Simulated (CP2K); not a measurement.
**PH3 (SMILES P): PBE/DZVP-MOLOPT-SR-GTH (core potential)**

What is the energy change on altering one bond length of PH3 at PBE/DZVP-MOLOPT-SR-GTH (core potential)? 

The results are computed with CP2K 2026.2.

2 further runs of the same task are left out: 1 that didn't finish, 1 set aside as unsound or not needed.

**The experiment to reproduce.**

From NIST CCCBDB, for the gas: dipole moment 0.58 D.

The results are compared with them further down.

### Step 1. The molecule

PH3 has 4 atoms, charge 0, and is taken as a singlet. SMILES: `P`. The shape is that of a PBE0-D4/def2-TZVP optimisation.

Bond lengths: P1–H2 1.420 Å, P1–H3 1.420 Å, P1–H4 1.420 Å. Angles: H2–P1–H3 93.1°, H2–P1–H4 93.1°, H3–P1–H4 93.1°.

### Step 2. The energy at PBE/DZVP-MOLOPT-SR-GTH (core potential)

File run.inp:

```
&GLOBAL
   PROJECT_NAME run
   RUN_TYPE ENERGY
   PRINT_LEVEL MEDIUM
&END GLOBAL

&FORCE_EVAL
   METHOD Quickstep
   &DFT
      BASIS_SET_FILE_NAME BASIS_MOLOPT
      POTENTIAL_FILE_NAME GTH_POTENTIALS
      &QS
         METHOD GPW
         EPS_DEFAULT 1.0E-10
      &END QS
      # plane-wave cutoff in Ry
      &MGRID
         CUTOFF 400
         REL_CUTOFF 50
         NGRIDS 4
      &END MGRID
      # cluster boundary conditions
      &POISSON
         PERIODIC NONE
         POISSON_SOLVER MULTIPOLE
      &END POISSON
      &SCF
         SCF_GUESS ATOMIC
         EPS_SCF 1.0E-06
         MAX_SCF 50
         &OT
            MINIMIZER DIIS
            PRECONDITIONER FULL_SINGLE_INVERSE
         &END OT
         &OUTER_SCF
            EPS_SCF 1.0E-06
            MAX_SCF 5
         &END OUTER_SCF
      &END SCF
      &XC
         &XC_FUNCTIONAL PBE
         &END XC_FUNCTIONAL
      &END XC
      &PRINT
         &MOMENTS
            PERIODIC F
            REFERENCE COM
            MAX_MOMENT 1
         &END MOMENTS
         &MO_CUBES
            NLUMO 1
            NHOMO -1
            WRITE_CUBE F
         &END MO_CUBES
         &HIRSHFELD OFF
         &END HIRSHFELD
      &END PRINT
   &END DFT
   # atoms, cell and kinds
   &SUBSYS
      &CELL
         ABC 8.6 8.7 8.7
         PERIODIC NONE
      &END CELL
      &COORD
         P      4.833300     3.843250     3.822150
         H      5.118200     4.135750     5.181950
         H      3.481800     3.506750     4.097750
         H      4.516000     5.193250     3.518050
      &END COORD
      &KIND P
         BASIS_SET DZVP-MOLOPT-SR-GTH-q5
         POTENTIAL GTH-PBE-q5
      &END KIND
      &KIND H
         BASIS_SET DZVP-MOLOPT-SR-GTH-q1
         POTENTIAL GTH-PBE-q1
      &END KIND
   &END SUBSYS
&END FORCE_EVAL
```

Launch:

```bash
$ OMP_NUM_THREADS=1 cp2k.psmp -i run.inp -o run.out
```

Output:

```text
CP2K| version string:                                       CP2K version 2026.2
[...]
 GLOBAL| Method name                                                        CP2K
[...]
 GLOBAL| Run type                                                         ENERGY
[...]
 DFT| Spin restricted Kohn-Sham (RKS) calculation                            RKS
 DFT| Multiplicity                                                             1
[...]
 DFT| Charge                                                                   0
[...]
 FUNCTIONAL| PBE:
 QS| Method:                                                                 GPW
[...]
 QS| Density cutoff [a.u.]:                                                200.0
[...]
 QS| Relative density cutoff [a.u.]:                                        25.0
[...]
                             - Atoms:                                          4
[...]
                             - Spherical basis functions:                     28
[...]
 Number of electrons:                                                          8
[...]
     1 OT DIIS     0.80E-01    0.6     0.23742084        -7.3917990203 -7.39E+00
[...]
    27 OT DIIS     0.80E-01    0.6     0.00000096        -8.3404555573 -3.24E-11
  *** SCF run converged in    27 steps ***
[...]
  Overlap energy of the core charge distribution:               0.00000008590264
  Self energy of the core charge distribution:                -20.63228186346155
  Core Hamiltonian energy:                                      5.01715049603011
  Hartree energy:                                               9.97822495921738
  Exchange-correlation energy:                                 -2.70354923496478
  Total energy:                                                -8.34045555727621
[...]
                     Mulliken Population Analysis
 #  Atom  Element  Kind  Atomic population                           Net charge
       1     P        1          5.206068                             -0.206068
       2     H        2          0.931327                              0.068673
       3     H        2          0.931270                              0.068730
       4     H        2          0.931335                              0.068665
 # Total charge                              8.000000                 -0.000000
[...]
  Dipole moment [Debye]
    X= -0.4945765E+00 Y=  0.4657701E+00 Z=  0.4747836E+00  Total=      0.8288348
[...]
 HOMO - LUMO gap [eV] :    7.344005
 ENERGY| Total FORCE_EVAL ( QS ) energy [hartree]             -8.340455557276206
[...]
```

It took 18 s on 1 thread of Arm Neoverse V2, shared host; peak memory 0.57 GiB.

### Step 3. The distorted shape at the same level

File calc.inp:

```
&global
 project_name calc
 run_type ENERGY
 print_level MEDIUM
&end

&force_eval
 method QUICKSTEP
 &dft
  basis_set_file_name BASIS_MOLOPT
  potential_file_name GTH_POTENTIALS
  charge 0
  multiplicity 1
  &qs
   method GPW
   eps_default 1.0E-10
  &end
  &mgrid
   cutoff 400
   rel_cutoff 50
   ngrids 4
  &end
  ! no periodic images
  &poisson
   periodic NONE
   poisson_solver MULTIPOLE
  &end
  ! self-consistent field
  &scf
   scf_guess ATOMIC
   eps_scf 1.0E-06
   max_scf 40
   &ot ON
    minimizer DIIS
    preconditioner FULL_ALL
   &end
   &outer_scf
    eps_scf 1.0E-06
    max_scf 5
   &end
  &end
  &xc
   &xc_functional PBE
   &end
  &end
  ! extra output
  &print
   &moments
    periodic F
    reference COM
    max_moment 1
   &end
   &mo_cubes
    nlumo 3
    nhomo -1
    write_cube F
   &end
   &hirshfeld OFF
   &end
  &end
 &end
 ! atoms, cell and kinds
 &subsys
  ! box in angstrom
  &cell
   abc [angstrom] 8.6 9.4 8.8
   periodic NONE
  &end
  &coord
   P      0.504648    -1.001493    -0.180752
   H      0.789548    -0.708993     1.179048
   H     -0.846852    -1.337993     0.094848
   H      0.028700     1.023500    -0.636900
  &end
  &topology
   &center_coordinates
   &end
  &end
  &kind P
   basis_set DZVP-MOLOPT-SR-GTH-q5
   potential GTH-PBE-q5
  &end
  &kind H
   basis_set DZVP-MOLOPT-SR-GTH-q1
   potential GTH-PBE-q1
  &end
 &end
&end
```

Launch:

```bash
$ OMP_NUM_THREADS=1 cp2k.psmp -i calc.inp > calc.out 2>&1
```

Output:

```text
CP2K| version string:                                       CP2K version 2026.2
[...]
 GLOBAL| Method name                                                        CP2K
[...]
 GLOBAL| Run type                                                         ENERGY
[...]
 DFT| Spin restricted Kohn-Sham (RKS) calculation                            RKS
 DFT| Multiplicity                                                             1
[...]
 DFT| Charge                                                                   0
[...]
 FUNCTIONAL| PBE:
 QS| Method:                                                                 GPW
[...]
 QS| Density cutoff [a.u.]:                                                200.0
[...]
 QS| Relative density cutoff [a.u.]:                                        25.0
[...]
                             - Atoms:                                          4
[...]
                             - Spherical basis functions:                     28
[...]
 Number of electrons:                                                          8
[...]
     1 OT DIIS     0.15E+00    0.7     0.28745709        -7.4574649003 -7.46E+00
[...]
    27 OT DIIS     0.15E+00    0.7     0.00000099        -8.2612768397 -1.83E-11
  *** SCF run converged in    27 steps ***
[...]
  Overlap energy of the core charge distribution:               0.00000005725171
  Self energy of the core charge distribution:                -20.63228186346155
  Core Hamiltonian energy:                                      4.83296275813673
  Hartree energy:                                              10.14126338057791
  Exchange-correlation energy:                                 -2.60322117221801
  Total energy:                                                -8.26127683971322
[...]
                     Mulliken Population Analysis
 #  Atom  Element  Kind  Atomic population                           Net charge
       1     P        1          5.319217                             -0.319217
       2     H        2          0.931012                              0.068988
       3     H        2          0.931026                              0.068974
       4     H        2          0.818744                              0.181256
 # Total charge                              8.000000                 -0.000000
[...]
  Dipole moment [Debye]
    X= -0.5785716E+00 Y=  0.6358128E+00 Z=  0.5041264E+00  Total=      0.9965674
[...]
 HOMO - LUMO gap [eV] :    4.470864
 ENERGY| Total FORCE_EVAL ( QS ) energy [hartree]             -8.261276839713217
[...]
```

Run time: 20 s. Hardware: 1 thread of Arm Neoverse V2, shared host; peak memory 0.61 GiB.

### Step 4. Outcome

Level: PBE/DZVP-MOLOPT-SR-GTH (core potential).

| quantity | value |
| --- | --- |
| first shape: total energy | -8.34046 Eh |
| first shape: dipole moment | 0.83 D |
| first shape: HOMO energy | -6.58 eV |
| first shape: LUMO energy | 0.76 eV |
| first shape: HOMO–LUMO gap | 7.34 eV |
| distorted shape: total energy | -8.26128 Eh |
| distorted shape: dipole moment | 1.00 D |
| distorted shape: HOMO energy | -6.52 eV |
| distorted shape: LUMO energy | -2.05 eV |
| distorted shape: HOMO–LUMO gap | 4.47 eV |
| energy change with the P1–H4 bond stretched from 1.420 to 2.130 Å | 2.155 eV |

In words: With the P1–H4 bond stretched from 1.420 to 2.130 Å the energy rises by 2.15 eV (208 kJ/mol). The first shape isn't relaxed at this level, so the change isn't measured from a minimum. Experiment gives 0.58 D for the dipole moment (NIST CCCBDB), so the computed value is 0.25 D (43 %) too high.
